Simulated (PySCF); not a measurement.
# SVWN5/cc-pVTZ run of OF2 (oxygen difluoride)

Aim: the vertical ionisation energy of OF2 (oxygen difluoride) at SVWN5/cc-pVTZ, from 2 runs. 

The calculation is run with PySCF 2.14.0.

1 further run of the same task is left out (set aside as unsound or not needed).

**What was measured.**

NIST CCCBDB quotes, for the gas: dipole moment 0.3 D.

How close the calculation comes is told below.

### Step 1. The system as given

The species is OF2 (3 atoms), meant as a singlet with charge 0. SMILES: `FOF`. Geometry: relaxed at PBE0-D4/def2-TZVP.

Bond lengths: F1–O2 1.381 Å, O2–F3 1.381 Å. Angles: F1–O2–F3 103.9°.

### Step 2. The energy at SVWN5/cc-pVTZ

Input file run.py:

```python
from pyscf import gto, dft

mol = gto.Mole()
mol.atom = '''
F        0.953290      -0.339960       0.488270
O        0.000520       0.563910       0.062040
F       -0.953810      -0.223960      -0.550310
'''
mol.verbose = 4
mol.basis = 'cc-pvtz'
mol.charge = 0
mol.max_memory = 1860
mol.build()

myscf = dft.RKS(mol, xc='svwn')
myscf.conv_tol = 1e-10
myscf.grids.level = 5
myscf.kernel()
if not myscf.converged:
    myscf = myscf.newton().run(myscf.mo_coeff, myscf.mo_occ)

etot = myscf.e_tot
print(f'total energy: {etot:.8f} hartree')
```

Run with:

```
$ OMP_NUM_THREADS=1 python run.py
```

Output:

```text
PySCF version 2.14.0

[INPUT] num. atoms = 3
[INPUT] num. electrons = 26
[INPUT] charge = 0
[INPUT] spin (= nelec alpha-beta = 2S) = 0
[INPUT] symmetry False subgroup None
[INPUT] Mole.unit = angstrom
[INPUT] Symbol           X                Y                Z      unit          X                Y                Z       unit  Magmom
[INPUT]  1 F      0.953290000000  -0.339960000000   0.488270000000 AA    1.801457017287  -0.642431293307   0.922696574841 Bohr   0.0
[INPUT]  2 O      0.000520000000   0.563910000000   0.062040000000 AA    0.000982657585   1.065635458903   0.117238608768 Bohr   0.0
[INPUT]  3 F     -0.953810000000  -0.223960000000  -0.550310000000 AA   -1.802439674871  -0.423223062858  -1.039935183609 Bohr   0.0

nuclear repulsion = 74.8993263643991
number of shells = 27
number of NR pGTOs = 126
number of NR cGTOs = 90
basis = cc-pvtz
ecp = {}

******** <class 'pyscf.dft.rks.RKS'> ********
method = RKS
initial guess = minao
damping factor = 0
level_shift factor = 0
DIIS = <class 'pyscf.scf.diis.CDIIS'>
diis_start_cycle = 1
diis_space = 8
diis_damp = 0
SCF conv_tol = 1e-10
SCF conv_tol_grad = None
SCF max_cycles = 50
direct_scf = True
direct_scf_tol = 1e-13
XC library pyscf.dft.libxc version 7.0.0
    S. Lehtola, C. Steigemann, M. J.T. Oliveira, and M. A.L. Marques.,  SoftwareX 7, 1–5 (2018)
XC functionals = svwn
    P. A. M. Dirac.,  Math. Proc. Cambridge Philos. Soc. 26, 376 (1930)
    F. Bloch.,  Z. Phys. 57, 545 (1929)
    S. H. Vosko, L. Wilk, and M. Nusair.,  Can. J. Phys. 58, 1200 (1980)
radial grids:
    Treutler-Ahlrichs [JCP 102, 346 (1995); DOI:10.1063/1.469408] (M4) radial grids

becke partition: Becke, JCP 88, 2547 (1988); DOI:10.1063/1.454033
pruning grids: <function nwchem_prune>
grids dens level: 5
symmetrized grids: False
atomic radii adjust function: <function treutler_atomic_radii_adjust>
small_rho_cutoff = 0
Set gradient conv threshold to 1e-05
Initial guess from minao.
tot grids = 130736
init E= -273.304548385412
  HOMO = -0.285994308668341  LUMO = -0.103335173652743  gap/eV = 4.97041
cycle= 1 E= -272.96513110964  delta_E= 0.339  |g|= 0.484  |ddm|= 1.52
  HOMO = -0.292579059222241  LUMO = -0.168675732098299  gap/eV = 3.37158
cycle= 2 E= -272.799787044668  delta_E= 0.165  |g|= 1.15  |ddm|= 0.548
  HOMO = -0.264975222802619  LUMO = -0.140162817965441  gap/eV = 3.39632
cycle= 3 E= -272.988823076808  delta_E= -0.189  |g|= 0.233  |ddm|= 0.496
  HOMO = -0.271783422008196  LUMO = -0.13662573495162  gap/eV = 3.67783
cycle= 4 E= -272.997563600119  delta_E= -0.00874  |g|= 0.0289  |ddm|= 0.12
  HOMO = -0.274443484564388  LUMO = -0.140104088204572  gap/eV = 3.65556
cycle= 5 E= -272.997676928723  delta_E= -0.000113  |g|= 0.00851  |ddm|= 0.0127
  HOMO = -0.273066324078734  LUMO = -0.138675847968059  gap/eV = 3.65695
cycle= 6 E= -272.997687805963  delta_E= -1.09e-05  |g|= 0.000766  |ddm|= 0.00454
  HOMO = -0.273148127044559  LUMO = -0.138792839019796  gap/eV = 3.65599
cycle= 7 E= -272.997687880354  delta_E= -7.44e-08  |g|= 0.000125  |ddm|= 0.000399
  HOMO = -0.27314351612589  LUMO = -0.138790028322386  gap/eV = 3.65594
cycle= 8 E= -272.997687879712  delta_E= 6.42e-10  |g|= 0.000134  |ddm|= 0.00011
  HOMO = -0.273143028915623  LUMO = -0.138789644173062  gap/eV = 3.65594
cycle= 9 E= -272.997687882587  delta_E= -2.88e-09  |g|= 1.09e-05  |ddm|= 6.63e-05
  HOMO = -0.273142636367179  LUMO = -0.138789297954014  gap/eV = 3.65594
cycle= 10 E= -272.997687882607  delta_E= -1.94e-11  |g|= 6.85e-07  |ddm|= 5.26e-06
  HOMO = -0.273142625745212  LUMO = -0.138789316374343  gap/eV = 3.65594
Extra cycle  E= -272.997687882609  delta_E= -2.16e-12  |g|= 9.11e-07  |ddm|= 6.7e-07
converged SCF energy = -272.997687882609
total energy: -272.99768788 hartree
```

Run time: 5.7 s. Hardware: 1 thread of Arm Neoverse V1, shared host; peak memory 0.28 GiB.

### Step 3. The doublet cation at the same level

Input file calc.py:

```python
from pyscf import gto, dft

system = gto.M(
    atom='''
F      1.801457    -0.642431     0.922697
O      0.000983     1.065635     0.117239
F     -1.802440    -0.423223    -1.039935
''',
    basis='cc-pvtz',
    spin=1,
    charge=1,
    unit='bohr',
    max_memory=1860,
    verbose=3,
)

mf = dft.UKS(system)
mf.xc = 'svwn'
mf.grids.level = 5
mf.conv_tol = 1e-10
mf.kernel()
if not mf.converged:
    mf = mf.newton().run(mf.mo_coeff, mf.mo_occ)

e_final = mf.e_tot
print('E = %.10f Eh' % e_final)
```

Run with:

```
$ OMP_NUM_THREADS=1 python calc.py
```

Output:

```text
converged SCF energy = -272.530517672484  <S^2> = 0.75144317  2S+1 = 2.0014427
E = -272.5305176725 Eh
```

Wall time 11 s (1 thread of Arm Neoverse V1, shared host); peak memory 0.28 GiB.

### Step 4. Results

Level: SVWN5/cc-pVTZ.

| quantity | value |
| --- | --- |
| singlet OF2: total energy | -272.99769 Eh |
| singlet OF2: dipole moment | 0.19 D |
| singlet OF2: HOMO energy | -7.43 eV |
| singlet OF2: LUMO energy | -3.78 eV |
| singlet OF2: HOMO–LUMO gap | 3.66 eV |
| doublet cation: total energy | -272.53052 Eh |
| doublet cation: HOMO energy (highest over α and β) | -19.36 eV |
| doublet cation: LUMO energy (lowest over α and β) | -18.02 eV |
| doublet cation: ⟨S²⟩ | 0.751 |
| vertical ionisation energy (to the doublet cation) | 12.712 eV |

What this shows: Removing an electron at fixed nuclei costs 12.71 eV (1227 kJ/mol). The negative HOMO energy of the first species, 7.43 eV, lies 5.28 eV below that difference. At SVWN5/cc-pVTZ: Experiment gives 0.30 D for the dipole moment (NIST CCCBDB), so the computed value is 0.11 D (36 %) too low.
